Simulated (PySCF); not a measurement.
## `CN(C)c1ccccc1`: ΔSCF against reference XPS values

Measured values to reproduce (core binding energies): N 1s of N2 (atom 2) 405.08 eV [1]. Sources and the comparison follow the method.

C8H11N.
Numbering: `[CH3:1][N:2]([CH3:3])[c:4]1[cH:5][cH:6][cH:7][cH:8][cH:9]1`

Structure used (PBE0-D3(BJ)/def2-SVP), in Å, numbered top down from 1:
```xyz
20
C8H11N angstrom
C     -1.941    0.840   -1.082
N     -1.201   -0.170   -0.377
C     -1.853   -1.407   -0.043
C      0.176   -0.091   -0.320
C      0.868    1.043   -0.799
C      2.254    1.123   -0.716
C      3.006    0.085   -0.169
C      2.335   -1.046    0.292
C      0.950   -1.144    0.217
H     -3.015    0.642   -0.976
H     -1.705    0.876   -2.164
H     -1.751    1.844   -0.667
H     -2.941   -1.268   -0.095
H     -1.614   -1.726    0.985
H     -1.581   -2.239   -0.723
H      0.321    1.875   -1.241
H      2.754    2.019   -1.094
H      4.093    0.153   -0.109
H      2.899   -1.881    0.717
H      0.467   -2.050    0.581
```

Computed, not measured: delta-SCF UKS SCAN, pcX-2 on the ionised atom, pcseg-1 elsewhere, spin-free X2C (PySCF 2.14.0). Each binding energy is the total energy of the core-ionised species, with the hole localised on one atom, minus that of the ground state; both are solved self-consistently, so orbital relaxation is included.

| atom | environment | level | this calculation (eV) | reference (eV) | difference (eV) | source |
| --- | --- | --- | --- | --- | --- | --- |
| N2 | aniline-type nitrogen | N 1s | 405.01 | 405.08 | -0.07 | [1] |

[1] measured, gas; Does the total energy difference method for modelling core level photoemission fail for bigger molecules?, arXiv:2604.05735

Q: How well does this level of theory reproduce the measurements here?

A: The one measured value differs by -0.07 eV, too little evidence for a typical error. The calculation is vertical and has no vibrational structure, and measured positions depend on the energy calibration.

Q: What does the calculation give for the levels without a reference value here?

A: C1/C3 C 1s 291.64 eV; C4 C 1s 290.98 eV; C5/C9 C 1s 289.51 eV; C6/C8 C 1s 289.79 eV; C7 C 1s 289.34 eV.

The listed C 1s values span 2.30 eV, from C7 (bonded to 2 C (aromatic in the SMILES) and H) to C1/C3 (bonded to N and 3 H).

The first atom of each set that the bonding makes equivalent was ionised and stands for the set. Spin contamination (⟨S²⟩ against 0.75 for a pure doublet) is marked for C 1s of C4 (0.88), which makes this value less certain. Geometry: PBE0-D3(BJ)/def2-SVP; no solvent, vibrations or thermal averaging.

Run time: the PySCF run behind this (20 atoms in its input) took 2.4 min on one thread (processor not recorded).
